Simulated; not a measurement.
# SiN (quartet): one geometry, many settings at distance Si1–N2 = 2.257 Å

Aim: run SiN (quartet) at one geometry under a spread of methods and options, and see what each costs and gives.

Program: an electronic-structure code, Gaussian basis. Level of theory: the settings change from run to run. These are calculated values, not measurements.

23 further runs of the same task are left out: 1 for a known fault of the program, 19 that didn't finish, 3 set aside as unsound or not needed.

### Step 1. The geometry

The geometry derives from a PBE0/def2-TZVP stationary point (not a proven minimum). One bond is set to the value named and the two fragments are kept rigid.

2 atoms, charge 0, spin multiplicity 4.

Atoms are counted from 1 here; the program's logs count them from 0.

No contacts short enough for the rule that draws bonds.

### Step 2. MRCISD+Q(relaxed)(5,4)/6-31G

The input, in.yaml:

```yaml
crystal:
  periodic: [false, false, false]
  atoms:
    - {symbol: Si, position_ang: [0.000000, 0.000000, 0.000000]}
    - {symbol: N, position_ang: [0.000000, 0.000000, 2.257000]}
basis:
  gaussian: {orbitals: 6-31G}
magnetization: {spin_polarized: false, initial_magnetization: 3}
correlation: {method: fic_mrcisd_q_relaxed, electrons: all, active_space: {window: {electrons: 5, orbitals: 4}}}
```

On the command line:

```console
dft run in.yaml --threads 1 --pin off --events-out ev --progress --plain --max-ram 2393MiB
```

The program printed, shortened:

```text
Functional definition: HF
  name "HF"
  cite "Fock, Z. Phys. 61, 126 (1930) doi:10.1007/BF01340294"
  parent pbe
[...]
272 factors; integrals over basis functions are off by at most 1.6e-4 eV
[...]
mean field -9338.27443869 eV, -343.1752559119 hartree, gradient 3.9e-6 eV, S^2 3.750000; 13 other end points of the search recorded, 0 dependent functions left out
reference -9338.27443869 eV, -343.1752559119 hartree; 12, 9 occupied and 10, 13 virtual orbitals, 272 factors
state -9338.27443869 eV, -343.1752559119 hartree
contracted CI cycle   1: correlation 0.00000000 eV, 0.0000000000 hartree, residual 1.36e1 eV
contracted CI cycle   2: correlation -2.84314983 eV, -0.1044838292 hartree, residual 2.93e0 eV
contracted CI cycle   3: correlation -3.02647262 eV, -0.1112208174 hartree, residual 1.21e0 eV
contracted CI cycle   4: correlation -3.05778033 eV, -0.1123713545 hartree, residual 4.60e-1 eV
contracted CI cycle   5: correlation -3.06284350 eV, -0.1125574225 hartree, residual 1.44e-1 eV
contracted CI cycle   6: correlation -3.06332079 eV, -0.1125749625 hartree, residual 5.80e-2 eV
contracted CI cycle   7: correlation -3.06338648 eV, -0.1125773768 hartree, residual 2.35e-2 eV
contracted CI cycle   8: correlation -3.06340309 eV, -0.1125779871 hartree, residual 1.11e-2 eV
contracted CI cycle   9: correlation -3.06340604 eV, -0.1125780956 hartree, residual 5.19e-3 eV
contracted CI cycle  10: correlation -3.06340660 eV, -0.1125781162 hartree, residual 2.13e-3 eV
[...]
contracted CI cycle   4: correlation -2.60746504 eV, -0.0958225728 hartree, residual 1.10e0 eV
contracted CI cycle   5: correlation -2.63598805 eV, -0.0968707740 hartree, residual 5.23e-1 eV
contracted CI cycle   6: correlation -2.64259273 eV, -0.0971134915 hartree, residual 2.49e-1 eV
contracted CI cycle   7: correlation -2.64375037 eV, -0.0971560342 hartree, residual 1.05e-1 eV
contracted CI cycle   8: correlation -2.64407580 eV, -0.0971679933 hartree, residual 7.63e-2 eV
contracted CI cycle   9: correlation -2.64431024 eV, -0.0971766088 hartree, residual 7.38e-2 eV
contracted CI cycle  10: correlation -2.64445259 eV, -0.0971818403 hartree, residual 4.23e-2 eV
contracted CI cycle  11: correlation -2.64452332 eV, -0.0971844396 hartree, residual 3.35e-2 eV
contracted CI cycle  12: correlation -2.64455274 eV, -0.0971855205 hartree, residual 1.76e-2 eV
contracted CI cycle  13: correlation -2.64455930 eV, -0.0971857619 hartree, residual 7.32e-3 eV
contracted CI cycle  14: correlation -2.64456047 eV, -0.0971858047 hartree, residual 3.81e-3 eV
contracted CI cycle  15: correlation -2.64456086 eV, -0.0971858191 hartree, residual 2.68e-3 eV
contracted CI cycle  16: correlation -2.64456105 eV, -0.0971858261 hartree, residual 1.75e-3 eV
contracted CI cycle  17: correlation -2.64456113 eV, -0.0971858289 hartree, residual 8.82e-4 eV
state -9337.29074951 eV, -343.1391060017 hartree; corrected -9340.23828382 eV, -343.2474258896 hartree
state -9338.27443869 eV, -343.1752559119 hartree; corrected -9341.66448263 eV, -343.2998377290 hartree
WARN: 1 active orbitals are nearly empty or full. The corrections depend on them more than the energy does, and are more stable in an active space without them
Total energy: -9341.66448263 eV, -343.2998377290 hartree
```

Run time: 1.3 s. Hardware: 1 thread of Arm Neoverse V1, shared host.

From the report: 1 determinant; active occupations 2.00, 1.00, 1.00, 1.00. 

### Step 3. MRCISD+Q(relaxed)(7,5)/6-31G*

The input, in.yaml:

```yaml
crystal:
  periodic: [false, false, false]
  atoms:
    - {symbol: Si, position_ang: [0.000000, 0.000000, 0.000000]}
    - {symbol: N, position_ang: [0.000000, 0.000000, 2.257000]}
basis:
  gaussian: {orbitals: "6-31G*", fitting: {mean_field: def2-universal-jkfit}}
magnetization: {spin_polarized: false, initial_magnetization: 3}
correlation: {method: fic_mrcisd_q_relaxed, electrons: valence, active_space: {window: {electrons: 7, orbitals: 5}}}
```

The command is unchanged.

The program printed, shortened:

```text
Functional definition: HF
  name "HF"
  cite "Fock, Z. Phys. 61, 126 (1930) doi:10.1007/BF01340294"
  parent pbe
[...]
205 factors; integrals over basis functions are off by at most 3.5e-2 eV
[...]
mean field -9338.62531070 eV, -343.1881502206 hartree, gradient 8.5e-7 eV, S^2 3.750000; 13 other end points of the search recorded, 0 dependent functions left out
reference -9338.62531070 eV, -343.1881502206 hartree; 12, 9 occupied and 22, 25 virtual orbitals, 205 factors
state -9338.63061069 eV, -343.1883449918 hartree
contracted CI cycle   1: correlation 0.00000000 eV, 0.0000000000 hartree, residual 1.86e1 eV
contracted CI cycle   2: correlation -4.72228385 eV, -0.1735407306 hartree, residual 3.35e0 eV
contracted CI cycle   3: correlation -4.98370494 eV, -0.1831477784 hartree, residual 1.34e0 eV
contracted CI cycle   4: correlation -5.02665663 eV, -0.1847262238 hartree, residual 6.31e-1 eV
[...]
contracted CI cycle  10: correlation -4.64927830 eV, -0.1708578261 hartree, residual 3.24e-2 eV
contracted CI cycle  11: correlation -4.64930913 eV, -0.1708589591 hartree, residual 2.35e-2 eV
contracted CI cycle  12: correlation -4.64931984 eV, -0.1708593528 hartree, residual 1.20e-2 eV
contracted CI cycle  13: correlation -4.64932296 eV, -0.1708594674 hartree, residual 4.53e-3 eV
contracted CI cycle  14: correlation -4.64932347 eV, -0.1708594860 hartree, residual 2.10e-3 eV
contracted CI cycle  15: correlation -4.64932359 eV, -0.1708594905 hartree, residual 1.25e-3 eV
contracted CI cycle  16: correlation -4.64932363 eV, -0.1708594921 hartree, residual 7.62e-4 eV
contracted CI cycle  17: correlation -4.64932365 eV, -0.1708594926 hartree, residual 3.96e-4 eV
state -9337.43065067 eV, -343.1442472745 hartree; corrected -9342.64004753 eV, -343.3356890778 hartree
state -9338.63061069 eV, -343.1883449918 hartree; corrected -9344.24956788 eV, -343.3948378596 hartree
Total energy: -9344.24956788 eV, -343.3948378596 hartree
```

Run time: 1.7 s. Hardware: 1 thread of Arm Neoverse V1, shared host.

From the report: 2 determinants; active occupations 2.00, 2.00, 1.00, 1.00, 1.00.

### Step 4. CASSCF(5,4)/6-31G

The input, in.yaml:

```yaml
crystal:
  periodic: [false, false, false]
  atoms:
    - {symbol: Si, position_ang: [0.000000, 0.000000, 0.000000]}
    - {symbol: N, position_ang: [0.000000, 0.000000, 2.257000]}
basis:
  gaussian: {orbitals: 6-31G}
magnetization: {spin_polarized: false, initial_magnetization: 3}
correlation: {active_space: {window: {electrons: 5, orbitals: 4}}}
scf: {lower_state_search: full}
```

Launched as before.

The program printed, shortened:

```text
Functional definition: HF
  name "HF"
  cite "Fock, Z. Phys. 61, 126 (1930) doi:10.1007/BF01340294"
  parent pbe
[...]
272 factors; integrals over basis functions are off by at most 1.6e-4 eV
[...]
mean field -9338.27443869 eV, -343.1752559119 hartree, gradient 3.9e-6 eV, S^2 3.750000; 19 other end points of the search recorded, 0 dependent functions left out
reference -9338.27443869 eV, -343.1752559119 hartree; 12, 9 occupied and 10, 13 virtual orbitals, 272 factors
state -9338.27443869 eV, -343.1752559119 hartree
Total energy: -9338.27443869 eV, -343.1752559119 hartree
```

Wall time 0.66 s (1 thread of Arm Neoverse V1, shared host).

From the report: 4 determinants; active occupations 2.00, 1.00, 1.00, 1.00. With so small a space the active step adds no correlation: the energy is the mean field's.

### Step 5. CASSCF(5,5)/def2-SVP

The input, in.yaml:

```yaml
crystal:
  periodic: [false, false, false]
  atoms:
    - {symbol: Si, position_ang: [0.000000, 0.000000, 0.000000]}
    - {symbol: N, position_ang: [0.000000, 0.000000, 2.257000]}
basis:
  gaussian: {orbitals: def2-SVP}
magnetization: {spin_polarized: false, initial_magnetization: 3}
correlation: {active_space: {window: {electrons: 5, orbitals: 5}}}
output: {forces: true}
```

Same command.

The program printed, shortened:

```text
Functional definition: HF
  name "HF"
  cite "Fock, Z. Phys. 61, 126 (1930) doi:10.1007/BF01340294"
  parent pbe
[...]
308 factors; integrals over basis functions are off by at most 5.2e-4 eV
[...]
mean field -9335.15575458 eV, -343.0606463849 hartree, gradient 2.8e-6 eV, S^2 3.750000; 13 other end points of the search recorded, 0 dependent functions left out
reference -9335.15575458 eV, -343.0606463849 hartree; 12, 9 occupied and 20, 23 virtual orbitals, 308 factors
state -9336.13315709 eV, -343.0965652648 hartree
[...]
Total energy: -9336.13315709 eV, -343.0965652648 hartree
Atom 0 at     0.000000     0.000000     0.000000 Å, force    -0.000000    -0.000000     1.326370 eV/Å
Atom 1 at     0.000000     0.000000     2.257000 Å, force     0.000000     0.000000    -1.326370 eV/Å
Dipole moment:    -0.000000     0.000000    -0.335878 e Å
```

Wall time 1.5 s (1 thread of Arm Neoverse V1, shared host).

From the report: 25 determinants; active occupations 1.88, 1.01, 1.00, 0.99, 0.12.

### Step 6. BCCD on ROHF/def2-SVP

in.yaml: that of step 5 with these lines changed.

```diff
@@ -8,3 +8,4 @@
 magnetization: {spin_polarized: false, initial_magnetization: 3}
-correlation: {active_space: {window: {electrons: 5, orbitals: 5}}}
-output: {forces: true}
+correlation: {method: bccd, electrons: outside_noble_gas}
+accuracy: high
+scf: {lower_state_search: full}
```

Same command.

The program printed, shortened:

```text
Functional definition: HF
  name "HF"
  cite "Fock, Z. Phys. 61, 126 (1930) doi:10.1007/BF01340294"
  parent pbe
[...]
542 factors; integrals over basis functions are off by at most 3.9e-9 eV
[...]
mean field -9335.15578630 eV, -343.0606475505 hartree, gradient 4.3e-8 eV, S^2 3.750000; 21 other end points of the search recorded, 0 dependent functions left out
[...]
determinant -9335.15578630 eV, -343.0606475505 hartree, with singles and doubles -9340.56945948 eV, -343.2595963707 hartree
determinant -9333.89584426 eV, -343.0143455349 hartree, with singles and doubles -9339.15956299 eV, -343.2077836302 hartree
determinant -9333.81598302 eV, -343.0114106884 hartree, with singles and doubles -9339.59118157 eV, -343.2236453206 hartree
determinant -9333.52544044 eV, -343.0007334455 hartree, with singles and doubles -9339.10679650 eV, -343.2058444973 hartree
determinant -9333.50345925 eV, -342.9999256515 hartree, with singles and doubles -9339.14964338 eV, -343.2074190913 hartree
determinant -9332.44757901 eV, -342.9611227684 hartree, with singles and doubles -9337.83392014 eV, -343.1590671540 hartree
6 core orbitals not correlated: weight in the atoms' cores, before any rotation towards them, 1.000 or more for the frozen orbitals, at most 0.000 for the correlated occupied ones
reference -9335.15578630 eV, -343.0606475505 hartree; 6, 3 occupied and 20, 23 virtual orbitals, 542 factors
second order -4.24599010 eV of doubles, -0.16049798 eV of singles
cycle   1  -5.40641482 eV  change    7.3e-3 eV  update   1.6e-2
[...]
cycle  30  -5.40360693 eV  change   4.0e-10 eV  update  7.0e-10
Total energy: -9340.55939323 eV, -343.2592264426 hartree
```

It took 3.5 s on 1 thread of Arm Neoverse V1, shared host.

From the report: correlation -5.4036 eV; largest double amplitude 0.13.

[end of part 1 of 2]
